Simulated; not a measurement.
**How far a parabola holds: energy against volume of rock-salt RbI**

Rock-salt RbI was calculated with PBEsol (PAW). Settings: plane-wave cutoff 520 eV, 8×8×8 k mesh, Fermi–Dirac smearing 0.01 eV, scalar-relativistic PAW data made under PBE. The cell has no free parameter but its volume, all volumes share cutoff and mesh, and the runs aren't spin-polarised. Energies are free energies at the run's smearing, counted from the lowest row; static lattice.

| V (Å³/atom) | E (meV/atom) |
|---|---|
| 46.565 | 2.89 |
| 47.535 | 0.69 |
| 48.505 | 0.00 |
| 49.475 | 0.65 |
| 50.446 | 2.49 |
| 51.416 | ? |

Fit E of the 5 rows that show it with a parabola. With u = V - 48.5, the rows have u = -1.9350, -0.9650, 0.0050, 0.9750, 1.9460. Least squares gives E = -0.001 - 0.0943·u + 0.7147·u². Residuals (row less fit): 0.033, -0.066, 0.001, 0.064, -0.032; standard error 0.072 (degrees of freedom: 2). The fitted curve has its minimum at V = 48.6, where E = 0.00. Its curvature is d²E/dV² = 2 × 0.7147 meV/Å⁶, so B = V0·d²E/dV² × 0.1602 = 11.1 GPa.

### Question
What does the fit predict for E at V = 51.416, and how far is the calculated value from it?

### Answer
u = 2.9160, so E = -0.001 - 0.0943 × 2.9160 + 0.7147 × 2.9160² = 5.801 meV/atom. The calculation gives 5.37 meV/atom, 0.431 meV/atom below the prediction (8.0 % of the range of E in the table). The row lies outside the fitted rows, so this is an extrapolation. From the scatter of the fitted rows alone, a prediction at this place has a standard error of 0.171 meV/atom, so the miss is 2.5 times that.

The residuals are curvature that a parabola lacks, not noise. A solid that stiffens under compression and softens on expansion lies above the parabola at the compressed end and under it at the expanded end, as this row does. A third-order Birch-Murnaghan fit to the whole scan has B0 = 11.1 GPa. Only scans are tabulated whose curvature falls smoothly with volume, and where the parabola meets the shown rows within 5 % of their range and misses the end by 0.1 meV or more.

Measured, for comparison: bulk modulus 13.1 GPa (4 K, not corrected to a static lattice; as tabulated in Doll and Stoll (1998), arXiv:cond-mat/9801031). Computed less measured: bulk modulus -15 %.

Spin–orbit coupling is not included.
